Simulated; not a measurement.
# BNH₃ (quartet): PBE, r2SCAN, PBE0 over a scan of the distance B1–H4 along a hydrogen transfer, cc-pVDZ, part 2 of 3

Gaussian basis; cc-pVDZ, all electrons in the functionals. The steps go on from the part before.

## 15. r2SCAN, 1.450 Å

Contents of in.yaml:

```yaml
crystal:
  periodic: [false, false, false]
  atoms:
    - {symbol: B, position_ang: [-1.434029, 0.000000, 0.000000]}
    - {symbol: H, position_ang: [-2.030762, 1.033571, 0.000000]}
    - {symbol: H, position_ang: [-2.030762, -1.033571, 0.000000]}
    - {symbol: H, position_ang: [0.015971, 0.000000, 0.000000]}
    - {symbol: N, position_ang: [1.397971, 0.000000, 0.000000]}
basis:
  gaussian: {orbitals: cc-pVDZ}
magnetization: {spin_polarized: true, initial_magnetization: 3}
hamiltonian: {xc: {name: r2SCAN}}
```

The run is started by

```sh
dft run in.yaml --threads 1 --pin off --events-out ev --progress --plain --max-ram 2393MiB
```

The program printed (excerpt; [...] marks lines left out):

```text
Functional definition: r2SCAN
  name "r2SCAN"
  cite "Furness, Kaplan, Ning, Perdew & Sun, J. Phys. Chem. Lett. 11, 8208 (2020) doi:10.1021/acs.jpclett.0c02405"
  cite "Furness, Kaplan, Ning, Perdew & Sun, J. Phys. Chem. Lett. 11, 9248 (2020) doi:10.1021/acs.jpclett.0c03077"
  parent r2scan
[...]
526 factors; their error is unknown
[...]
mean field -2207.25912374 eV, -81.1152766634 hartree, gradient 5.0e-5 eV, S^2 3.762267; 0 other end points of the search recorded, 0 dependent functions left out
reference -2207.25913171 eV, -81.1152769564 hartree; 9, 6 occupied and 34, 37 virtual orbitals, 526 factors
Total energy: -2207.25913171 eV, -81.1152769564 hartree
```

Run time: 1.9 s. Hardware: 1 thread of Arm Neoverse V1, shared host.

From the report: ⟨S²⟩ of the determinant 3.762 (pure quartet: 3.75).

From 1.194 Å: +0.376 eV.

## 16. r2SCAN, 1.535 Å

Contents of in.yaml:

```yaml
crystal:
  periodic: [false, false, false]
  atoms:
    - {symbol: B, position_ang: [-1.437106, 0.000000, 0.000000]}
    - {symbol: H, position_ang: [-2.033839, 1.033571, 0.000000]}
    - {symbol: H, position_ang: [-2.033839, -1.033571, 0.000000]}
    - {symbol: H, position_ang: [0.097894, 0.000000, 0.000000]}
    - {symbol: N, position_ang: [1.394894, 0.000000, 0.000000]}
basis:
  gaussian: {orbitals: cc-pVDZ}
magnetization: {spin_polarized: true, initial_magnetization: 3}
hamiltonian: {xc: {name: r2SCAN}}
output: {forces: true}
```

Launched as before.

The program printed:

```text
Functional definition: r2SCAN
  name "r2SCAN"
  cite "Furness, Kaplan, Ning, Perdew & Sun, J. Phys. Chem. Lett. 11, 8208 (2020) doi:10.1021/acs.jpclett.0c02405"
  cite "Furness, Kaplan, Ning, Perdew & Sun, J. Phys. Chem. Lett. 11, 9248 (2020) doi:10.1021/acs.jpclett.0c03077"
  parent r2scan
  parameter k0 = 0.174
  parameter k1 = 0.065
  parameter a1 = 4.9479
  exchange = r2scan_x(k0 = k0, k1 = k1, a1 = a1)
  correlation = r2scan_c
526 factors; their error is unknown
mean field evaluation 1: about -2206.5169 eV, gradient 9.3e0 eV
mean field evaluation 2: about -2207.0001 eV, gradient 5.1e0 eV
mean field evaluation 4: about -2207.1539 eV, gradient 7.7e-1 eV
mean field evaluation 8: about -2207.1306 eV, gradient 1.4e-1 eV
mean field evaluation 16: about -2207.1307 eV, gradient 5.5e-5 eV
mean field -2207.13073577 eV, -81.1105584925 hartree, gradient 5.5e-5 eV, S^2 3.764403; 0 other end points of the search recorded, 0 dependent functions left out
the calculation of the forces begins
reference -2207.13074377 eV, -81.1105587866 hartree; 9, 6 occupied and 34, 37 virtual orbitals, 526 factors
Total energy: -2207.13074377 eV, -81.1105587866 hartree
Atom 0 at    -1.437106     0.000000     0.000000 Å, force     0.818849     0.000000     0.000000 eV/Å
Atom 1 at    -2.033839     1.033571     0.000000 Å, force     0.032322     0.382478     0.000000 eV/Å
Atom 2 at    -2.033839    -1.033571     0.000000 Å, force     0.032322    -0.382478     0.000000 eV/Å
Atom 3 at     0.097894     0.000000     0.000000 Å, force    -1.184430     0.000000    -0.000000 eV/Å
Atom 4 at     1.394894     0.000000     0.000000 Å, force     0.300936    -0.000000    -0.000000 eV/Å
Dipole moment:    -0.246638    -0.000000     0.000000 e Å
```

Wall time 2.1 s (1 thread of Arm Neoverse V1, shared host).

From the report: ⟨S²⟩ of the determinant 3.764 (pure quartet: 3.75).

From 1.194 Å: +0.504 eV.

## 17. r2SCAN, 1.621 Å

Contents of in.yaml:

```yaml
crystal:
  periodic: [false, false, false]
  atoms:
    - {symbol: B, position_ang: [-1.440220, 0.000000, 0.000000]}
    - {symbol: H, position_ang: [-2.036953, 1.033571, 0.000000]}
    - {symbol: H, position_ang: [-2.036953, -1.033571, 0.000000]}
    - {symbol: H, position_ang: [0.180780, 0.000000, 0.000000]}
    - {symbol: N, position_ang: [1.391780, 0.000000, 0.000000]}
basis:
  gaussian: {orbitals: cc-pVDZ}
magnetization: {spin_polarized: true, initial_magnetization: 3}
hamiltonian: {xc: {name: r2SCAN}}
output: {forces: true}
```

The command is unchanged.

The program printed:

```text
Functional definition: r2SCAN
  name "r2SCAN"
  cite "Furness, Kaplan, Ning, Perdew & Sun, J. Phys. Chem. Lett. 11, 8208 (2020) doi:10.1021/acs.jpclett.0c02405"
  cite "Furness, Kaplan, Ning, Perdew & Sun, J. Phys. Chem. Lett. 11, 9248 (2020) doi:10.1021/acs.jpclett.0c03077"
  parent r2scan
  parameter k0 = 0.174
  parameter k1 = 0.065
  parameter a1 = 4.9479
  exchange = r2scan_x(k0 = k0, k1 = k1, a1 = a1)
  correlation = r2scan_c
526 factors; their error is unknown
mean field evaluation 1: about -2206.4003 eV, gradient 1.0e1 eV
mean field evaluation 2: about -2206.8464 eV, gradient 6.6e0 eV
mean field evaluation 4: about -2207.0788 eV, gradient 9.1e-1 eV
mean field evaluation 8: about -2207.0578 eV, gradient 1.5e-1 eV
mean field evaluation 16: about -2205.9192 eV, gradient 6.7e0 eV
mean field -2207.05787159 eV, -81.1078807834 hartree, gradient 4.5e-5 eV, S^2 3.764800; 1 other end points of the search recorded, 0 dependent functions left out
the calculation of the forces begins
reference -2207.05787964 eV, -81.1078810793 hartree; 9, 6 occupied and 34, 37 virtual orbitals, 526 factors
Total energy: -2207.05787964 eV, -81.1078810793 hartree
Atom 0 at    -1.440220     0.000000     0.000000 Å, force     0.297432     0.000000     0.000000 eV/Å
Atom 1 at    -2.036953     1.033571     0.000000 Å, force     0.059524     0.406073     0.000000 eV/Å
Atom 2 at    -2.036953    -1.033571     0.000000 Å, force     0.059524    -0.406073    -0.000000 eV/Å
Atom 3 at     0.180780     0.000000     0.000000 Å, force    -0.557336     0.000000    -0.000000 eV/Å
Atom 4 at     1.391780     0.000000     0.000000 Å, force     0.140856    -0.000000     0.000000 eV/Å
Dipole moment:    -0.284937    -0.000000     0.000000 e Å
```

Wall time 2 s (1 thread of Arm Neoverse V1, shared host).

From the report: ⟨S²⟩ of the determinant 3.765 (pure quartet: 3.75).

From 1.194 Å: +0.577 eV.

## 18. r2SCAN, 1.706 Å

Contents of in.yaml:

```yaml
crystal:
  periodic: [false, false, false]
  atoms:
    - {symbol: B, position_ang: [-1.443297, 0.000000, 0.000000]}
    - {symbol: H, position_ang: [-2.040030, 1.033571, 0.000000]}
    - {symbol: H, position_ang: [-2.040030, -1.033571, 0.000000]}
    - {symbol: H, position_ang: [0.262703, 0.000000, 0.000000]}
    - {symbol: N, position_ang: [1.388703, 0.000000, 0.000000]}
basis:
  gaussian: {orbitals: cc-pVDZ}
magnetization: {spin_polarized: true, initial_magnetization: 3}
hamiltonian: {xc: {name: r2SCAN}}
output: {forces: true}
```

Same command.

The program printed:

```text
Functional definition: r2SCAN
  name "r2SCAN"
  cite "Furness, Kaplan, Ning, Perdew & Sun, J. Phys. Chem. Lett. 11, 8208 (2020) doi:10.1021/acs.jpclett.0c02405"
  cite "Furness, Kaplan, Ning, Perdew & Sun, J. Phys. Chem. Lett. 11, 9248 (2020) doi:10.1021/acs.jpclett.0c03077"
  parent r2scan
  parameter k0 = 0.174
  parameter k1 = 0.065
  parameter a1 = 4.9479
  exchange = r2scan_x(k0 = k0, k1 = k1, a1 = a1)
  correlation = r2scan_c
526 factors; their error is unknown
mean field evaluation 1: about -2206.2811 eV, gradient 1.1e1 eV
mean field evaluation 2: about -2206.6757 eV, gradient 8.4e0 eV
mean field evaluation 4: about -2207.0399 eV, gradient 7.1e-1 eV
mean field evaluation 8: about -2207.0168 eV, gradient 1.4e-1 eV
mean field evaluation 16: about -2206.0247 eV, gradient 6.0e0 eV
mean field -2207.01690291 eV, -81.1063752120 hartree, gradient 3.8e-5 eV, S^2 3.763454; 1 other end points of the search recorded, 0 dependent functions left out
the calculation of the forces begins
reference -2207.01691101 eV, -81.1063755098 hartree; 9, 6 occupied and 34, 37 virtual orbitals, 526 factors
Total energy: -2207.01691101 eV, -81.1063755098 hartree
Atom 0 at    -1.443297     0.000000     0.000000 Å, force    -0.212171    -0.000000     0.000000 eV/Å
Atom 1 at    -2.040030     1.033571     0.000000 Å, force     0.079347     0.423652    -0.000000 eV/Å
Atom 2 at    -2.040030    -1.033571     0.000000 Å, force     0.079347    -0.423652    -0.000000 eV/Å
Atom 3 at     0.262703     0.000000     0.000000 Å, force    -0.572611    -0.000000     0.000000 eV/Å
Atom 4 at     1.388703     0.000000     0.000000 Å, force     0.626088    -0.000000    -0.000000 eV/Å
Dipole moment:    -0.318798     0.000000    -0.000000 e Å
```

Wall time 2.1 s (1 thread of Arm Neoverse V1, shared host).

From the report: ⟨S²⟩ of the determinant 3.763 (pure quartet: 3.75).

From 1.194 Å: +0.618 eV.

## 19. r2SCAN, 1.792 Å

Contents of in.yaml:

```yaml
crystal:
  periodic: [false, false, false]
  atoms:
    - {symbol: B, position_ang: [-1.446410, 0.000000, 0.000000]}
    - {symbol: H, position_ang: [-2.043144, 1.033571, 0.000000]}
    - {symbol: H, position_ang: [-2.043144, -1.033571, 0.000000]}
    - {symbol: H, position_ang: [0.345590, 0.000000, 0.000000]}
    - {symbol: N, position_ang: [1.385590, 0.000000, 0.000000]}
basis:
  gaussian: {orbitals: cc-pVDZ}
magnetization: {spin_polarized: true, initial_magnetization: 3}
hamiltonian: {xc: {name: r2SCAN}}
```

Launched as before.

The program printed (excerpt; [...] marks lines left out):

```text
Functional definition: r2SCAN
  name "r2SCAN"
  cite "Furness, Kaplan, Ning, Perdew & Sun, J. Phys. Chem. Lett. 11, 8208 (2020) doi:10.1021/acs.jpclett.0c02405"
  cite "Furness, Kaplan, Ning, Perdew & Sun, J. Phys. Chem. Lett. 11, 9248 (2020) doi:10.1021/acs.jpclett.0c03077"
  parent r2scan
[...]
526 factors; their error is unknown
[...]
mean field -2206.91979890 eV, -81.1028067055 hartree, gradient 2.9e-5 eV, S^2 3.761575; 1 other end points of the search recorded, 0 dependent functions left out
reference -2206.91980705 eV, -81.1028070053 hartree; 9, 6 occupied and 34, 37 virtual orbitals, 526 factors
Total energy: -2206.91980705 eV, -81.1028070053 hartree
```

It took 2 s on 1 thread of Arm Neoverse V1, shared host.

From the report: ⟨S²⟩ of the determinant 3.762 (pure quartet: 3.75).

From 1.194 Å: +0.715 eV.

## 20. PBE0, 1.110 Å

Contents of in.yaml:

```yaml
crystal:
  periodic: [false, false, false]
  atoms:
    - {symbol: B, position_ang: [-1.421720, 0.000000, 0.000000]}
    - {symbol: H, position_ang: [-2.018453, 1.033571, 0.000000]}
    - {symbol: H, position_ang: [-2.018453, -1.033571, 0.000000]}
    - {symbol: H, position_ang: [-0.311720, 0.000000, 0.000000]}
    - {symbol: N, position_ang: [1.410280, 0.000000, 0.000000]}
basis:
  gaussian: {orbitals: cc-pVDZ}
magnetization: {spin_polarized: true, initial_magnetization: 3}
hamiltonian: {xc: {name: PBE0}}
output: {orbitals: {seedname: orbitals}}
```

Launched as before.

The program printed (excerpt; [...] marks lines left out):

```text
Functional definition: PBE0
  name "PBE0"
  cite "Adamo & Barone, J. Chem. Phys. 110, 6158 (1999) doi:10.1063/1.478522"
  cite "Perdew, Burke & Ernzerhof, Phys. Rev. Lett. 77, 3865 (1996) doi:10.1103/PhysRevLett.77.3865"
  parent pbe
[...]
395 factors; integrals over basis functions are off by at most 1.7e-3 eV
[...]
mean field -2206.00563750 eV, -81.0692118939 hartree, gradient 2.3e-5 eV, S^2 3.753008; 0 other end points of the search recorded, 0 dependent functions left out
reference -2206.00565642 eV, -81.0692125889 hartree; 9, 6 occupied and 34, 37 virtual orbitals, 395 factors
Total energy: -2206.00565642 eV, -81.0692125889 hartree
```

Wall time 0.78 s (1 thread of Arm Neoverse V1, shared host).

From the report: ⟨S²⟩ of the determinant 3.753 (pure quartet: 3.75).

Orbitals, density, ELF and potential are computed afterwards from the orbital file.

Frontier orbitals at PBE0/cc-pVDZ (alpha spin), with the share of their density that lies nearest to each atom:

| orbital | energy (eV) | lies on |
| --- | --- | --- |
| HOMO-1 | -9.64 | N5 72 %; H2, H3 about 11 % each |
| HOMO | -8.21 | N5 55 %; H4 24 %; B1 9 % |
| LUMO | -1.91 | B1 49 %; H4 20 %; H2, H3 about 15 % each |

ELF in a plane through or near 5 of the atoms.

Values, 10 rows by 14 columns:
```
0.00 0.00 0.00 0.00 0.00 0.00 0.00 0.00 0.00 0.00 0.00 0.00 0.00 0.00
0.00 0.00 0.00 0.00 0.00 0.02 0.01 0.00 0.00 0.00 0.00 0.00 0.00 0.00
0.00 0.00 0.00 0.02 0.79 0.98 0.79 0.06 0.00 0.00 0.00 0.00 0.00 0.00
0.00 0.00 0.00 0.30 1.00 1.00 0.98 0.19 0.02 0.17 0.37 0.19 0.01 0.00
0.00 0.00 0.00 0.11 0.81 0.97 0.49 0.93 0.48 0.73 0.77 0.76 0.21 0.00
0.00 0.00 0.00 0.06 0.44 0.79 0.61 0.98 0.63 0.78 0.43 0.82 0.27 0.00
0.00 0.00 0.00 0.28 0.99 1.00 0.95 0.55 0.16 0.48 0.74 0.53 0.09 0.00
0.00 0.00 0.00 0.18 0.99 1.00 0.97 0.14 0.01 0.04 0.13 0.05 0.00 0.00
0.00 0.00 0.00 0.00 0.26 0.71 0.37 0.02 0.00 0.00 0.00 0.00 0.00 0.00
0.00 0.00 0.00 0.00 0.00 0.00 0.00 0.00 0.00 0.00 0.00 0.00 0.00 0.00
```
The map spans 9.8 Å across and 7.3 Å up, centred on the molecule. Atoms in the plane (x, y in Å): B1 (-0.5, 0.0), H2 (-1.1, 1.0), H3 (-1.1, -1.0), H4 (0.6, 0.0), N5 (2.3, 0.0).

log10 of the density (e/Å³) in the same plane.

Values, 10 rows by 14 columns:
```
-4.0 -4.0 -4.0 -4.0 -4.0 -4.0 -4.0 -4.0 -4.0 -4.0 -4.0 -4.0 -4.0 -4.0
-4.0 -4.0 -4.0 -3.9 -3.2 -2.9 -3.0 -3.4 -4.0 -4.0 -4.0 -4.0 -4.0 -4.0
-4.0 -4.0 -4.0 -3.0 -2.1 -1.6 -1.8 -2.4 -3.0 -3.1 -3.0 -3.4 -4.0 -4.0
-4.0 -4.0 -3.5 -2.4 -1.2 -0.3 -0.7 -1.4 -1.9 -1.6 -1.4 -1.9 -2.9 -4.0
-4.0 -4.0 -3.3 -2.2 -1.0  0.0  0.0 -0.2 -0.6 -0.2  0.2 -0.6 -1.9 -3.5
-4.0 -4.0 -3.3 -2.2 -1.1 -0.2  1.0  0.1 -0.3  0.1  0.9 -0.3 -1.7 -3.4
-4.0 -4.0 -3.4 -2.2 -1.0  0.2 -0.2 -0.8 -1.2 -0.9 -0.5 -1.2 -2.2 -3.9
-4.0 -4.0 -3.7 -2.6 -1.5 -0.8 -1.1 -1.8 -2.4 -2.1 -2.0 -2.4 -3.4 -4.0
-4.0 -4.0 -4.0 -3.3 -2.5 -2.1 -2.3 -2.8 -3.4 -3.7 -3.8 -4.0 -4.0 -4.0
-4.0 -4.0 -4.0 -4.0 -3.7 -3.4 -3.5 -3.9 -4.0 -4.0 -4.0 -4.0 -4.0 -4.0
```
The map spans 9.8 Å across and 7.3 Å up, centred on the molecule. Atoms in the plane (x, y in Å): B1 (-0.5, 0.0), H2 (-1.1, 1.0), H3 (-1.1, -1.0), H4 (0.6, 0.0), N5 (2.3, 0.0).

On the surface of density 0.002 e/bohr³ the electrostatic potential runs from -0.20 to 1.92 V.

The spin density lies nearest to N5 94 %.

## 21. PBE0, 1.194 Å

Contents of in.yaml:

```yaml
crystal:
  periodic: [false, false, false]
  atoms:
    - {symbol: B, position_ang: [-1.424742, 0.000000, 0.000000]}
    - {symbol: H, position_ang: [-2.021475, 1.033571, 0.000000]}
    - {symbol: H, position_ang: [-2.021475, -1.033571, 0.000000]}
    - {symbol: H, position_ang: [-0.231276, 0.000000, 0.000000]}
    - {symbol: N, position_ang: [1.407258, 0.000000, 0.000000]}
basis:
  gaussian: {orbitals: cc-pVDZ}
magnetization: {spin_polarized: true, initial_magnetization: 3}
hamiltonian: {xc: {name: PBE0}}
output: {forces: true, orbitals: {seedname: orbitals}}
```

Same command.

The program printed:

```text
Functional definition: PBE0
  name "PBE0"
  cite "Adamo & Barone, J. Chem. Phys. 110, 6158 (1999) doi:10.1063/1.478522"
  cite "Perdew, Burke & Ernzerhof, Phys. Rev. Lett. 77, 3865 (1996) doi:10.1103/PhysRevLett.77.3865"
  parent pbe
  parameter a = 0.25
  parameter kappa = 0.804
  parameter beta = 0.06672455060314922
  exchange = (1 - a)*pbe_x(kappa = kappa, mu = beta*pi^2/3) + a*exact_x
  correlation = pbe_c(beta = beta)
397 factors; integrals over basis functions are off by at most 1.5e-3 eV
mean field evaluation 1: about -2205.5449 eV, gradient 8.0e0 eV
mean field evaluation 2: about -2205.9445 eV, gradient 4.3e0 eV
mean field evaluation 4: about -2206.0911 eV, gradient 2.5e-1 eV
mean field evaluation 8: about -2206.0898 eV, gradient 6.2e-3 eV
mean field -2206.08984598 eV, -81.0723064982 hartree, gradient 3.0e-5 eV, S^2 3.753865; 0 other end points of the search recorded, 0 dependent functions left out
the calculation of the forces begins
reference -2206.08986484 eV, -81.0723071915 hartree; 9, 6 occupied and 34, 37 virtual orbitals, 397 factors
Total energy: -2206.08986484 eV, -81.0723071915 hartree
Atom 0 at    -1.424742     0.000000     0.000000 Å, force    -0.779017    -0.000000    -0.000000 eV/Å
Atom 1 at    -2.021475     1.033571     0.000000 Å, force    -0.150705     0.293234     0.000000 eV/Å
Atom 2 at    -2.021475    -1.033571     0.000000 Å, force    -0.150705    -0.293234     0.000000 eV/Å
Atom 3 at    -0.231276     0.000000     0.000000 Å, force    -0.124731     0.000000    -0.000000 eV/Å
Atom 4 at     1.407258     0.000000     0.000000 Å, force     1.205158     0.000000     0.000000 eV/Å
Dipole moment:    -0.065663     0.000000     0.000000 e Å
```

Wall time 0.99 s (1 thread of Arm Neoverse V1, shared host).

From the report: ⟨S²⟩ of the determinant 3.754 (pure quartet: 3.75).

## 22. PBE0, 1.279 Å

Contents of in.yaml:

```yaml
crystal:
  periodic: [false, false, false]
  atoms:
    - {symbol: B, position_ang: [-1.427838, 0.000000, 0.000000]}
    - {symbol: H, position_ang: [-2.024572, 1.033571, 0.000000]}
    - {symbol: H, position_ang: [-2.024572, -1.033571, 0.000000]}
    - {symbol: H, position_ang: [-0.148838, 0.000000, 0.000000]}
    - {symbol: N, position_ang: [1.404162, 0.000000, 0.000000]}
basis:
  gaussian: {orbitals: cc-pVDZ}
magnetization: {spin_polarized: true, initial_magnetization: 3}
hamiltonian: {xc: {name: PBE0}}
output: {orbitals: {seedname: orbitals}}
```

Launched as before.

The program printed (excerpt; [...] marks lines left out):

```text
Functional definition: PBE0
  name "PBE0"
  cite "Adamo & Barone, J. Chem. Phys. 110, 6158 (1999) doi:10.1063/1.478522"
  cite "Perdew, Burke & Ernzerhof, Phys. Rev. Lett. 77, 3865 (1996) doi:10.1103/PhysRevLett.77.3865"
  parent pbe
[...]
399 factors; integrals over basis functions are off by at most 1.2e-3 eV
[...]
mean field -2206.01103863 eV, -81.0694103816 hartree, gradient 4.2e-5 eV, S^2 3.755430; 0 other end points of the search recorded, 0 dependent functions left out
reference -2206.01105745 eV, -81.0694110735 hartree; 9, 6 occupied and 34, 37 virtual orbitals, 399 factors
Total energy: -2206.01105745 eV, -81.0694110735 hartree
```

Wall time 0.81 s (1 thread of Arm Neoverse V1, shared host).

From the report: ⟨S²⟩ of the determinant 3.755 (pure quartet: 3.75).

From 1.194 Å: +0.079 eV.

Orbitals, density, ELF and potential are computed afterwards from the orbital file.

Frontier orbitals at PBE0/cc-pVDZ (alpha spin), with the share of their density that lies nearest to each atom:

| orbital | energy (eV) | lies on |
| --- | --- | --- |
| HOMO | -7.47 | N5 48 %; H4 20 %; B1 20 % |
| LUMO | -2.06 | B1 58 %; H2, H3 about 15 % each; H4 11 % |

ELF in a plane through or near 5 of the atoms.

Values, 10 rows by 14 columns:
```
0.00 0.00 0.00 0.00 0.00 0.00 0.00 0.00 0.00 0.00 0.00 0.00 0.00 0.00
0.00 0.00 0.00 0.00 0.00 0.02 0.01 0.00 0.00 0.00 0.00 0.00 0.00 0.00
0.00 0.00 0.00 0.04 0.82 0.97 0.77 0.06 0.00 0.00 0.00 0.00 0.00 0.00
0.00 0.00 0.00 0.45 1.00 1.00 0.98 0.23 0.03 0.12 0.36 0.20 0.01 0.00
0.00 0.00 0.00 0.16 0.84 0.97 0.53 0.88 0.73 0.67 0.76 0.78 0.23 0.00
0.00 0.00 0.00 0.08 0.50 0.78 0.57 0.94 0.89 0.75 0.44 0.84 0.30 0.00
0.00 0.00 0.00 0.40 0.99 1.00 0.96 0.53 0.29 0.39 0.73 0.55 0.10 0.00
0.00 0.00 0.00 0.29 0.99 1.00 0.97 0.16 0.01 0.03 0.13 0.06 0.00 0.00
0.00 0.00 0.00 0.00 0.32 0.67 0.35 0.02 0.00 0.00 0.00 0.00 0.00 0.00
0.00 0.00 0.00 0.00 0.00 0.00 0.00 0.00 0.00 0.00 0.00 0.00 0.00 0.00
```
The map spans 9.7 Å across and 7.3 Å up, centred on the molecule. Atoms in the plane (x, y in Å): B1 (-0.6, 0.0), H2 (-1.2, 1.0), H3 (-1.2, -1.0), H4 (0.7, 0.0), N5 (2.2, 0.0).

On the surface of density 0.002 e/bohr³ the electrostatic potential runs from -0.33 V near N5 to 1.95 V near B1.

The spin density lies nearest to N5 91 %.

## 23. PBE0, 1.364 Å

Contents of in.yaml:

```yaml
crystal:
  periodic: [false, false, false]
  atoms:
    - {symbol: B, position_ang: [-1.430915, 0.000000, 0.000000]}
    - {symbol: H, position_ang: [-2.027649, 1.033571, 0.000000]}
    - {symbol: H, position_ang: [-2.027649, -1.033571, 0.000000]}
    - {symbol: H, position_ang: [-0.066915, 0.000000, 0.000000]}
    - {symbol: N, position_ang: [1.401085, 0.000000, 0.000000]}
basis:
  gaussian: {orbitals: cc-pVDZ}
magnetization: {spin_polarized: true, initial_magnetization: 3}
hamiltonian: {xc: {name: PBE0}}
output: {forces: true, orbitals: {seedname: orbitals}}
```

The command is unchanged.

The program printed:

```text
Functional definition: PBE0
  name "PBE0"
  cite "Adamo & Barone, J. Chem. Phys. 110, 6158 (1999) doi:10.1063/1.478522"
  cite "Perdew, Burke & Ernzerhof, Phys. Rev. Lett. 77, 3865 (1996) doi:10.1103/PhysRevLett.77.3865"
  parent pbe
  parameter a = 0.25
  parameter kappa = 0.804
  parameter beta = 0.06672455060314922
  exchange = (1 - a)*pbe_x(kappa = kappa, mu = beta*pi^2/3) + a*exact_x
  correlation = pbe_c(beta = beta)
399 factors; integrals over basis functions are off by at most 1.2e-3 eV
mean field evaluation 1: about -2205.3951 eV, gradient 7.3e0 eV
mean field evaluation 2: about -2205.7601 eV, gradient 3.3e0 eV
mean field evaluation 4: about -2205.8514 eV, gradient 3.9e-1 eV
mean field evaluation 8: about -2205.8514 eV, gradient 9.5e-3 eV
mean field -2205.85138936 eV, -81.0635433793 hartree, gradient 5.4e-5 eV, S^2 3.757899; 0 other end points of the search recorded, 0 dependent functions left out
the calculation of the forces begins
reference -2205.85140819 eV, -81.0635440710 hartree; 9, 6 occupied and 34, 37 virtual orbitals, 399 factors
Total energy: -2205.85140819 eV, -81.0635440710 hartree
Atom 0 at    -1.430915     0.000000     0.000000 Å, force     1.189509    -0.000000     0.000000 eV/Å
Atom 1 at    -2.027649     1.033571     0.000000 Å, force    -0.058530     0.343887    -0.000000 eV/Å
Atom 2 at    -2.027649    -1.033571     0.000000 Å, force    -0.058530    -0.343887    -0.000000 eV/Å
Atom 3 at    -0.066915     0.000000     0.000000 Å, force    -2.065908     0.000000     0.000000 eV/Å
Atom 4 at     1.401085     0.000000     0.000000 Å, force     0.993458    -0.000000    -0.000000 eV/Å
Dipole moment:    -0.151666    -0.000000     0.000000 e Å
```

Run time: 0.99 s. Hardware: 1 thread of Arm Neoverse V1, shared host.

From the report: ⟨S²⟩ of the determinant 3.758 (pure quartet: 3.75).

From 1.194 Å: +0.238 eV.

[end of part 2 of 3]
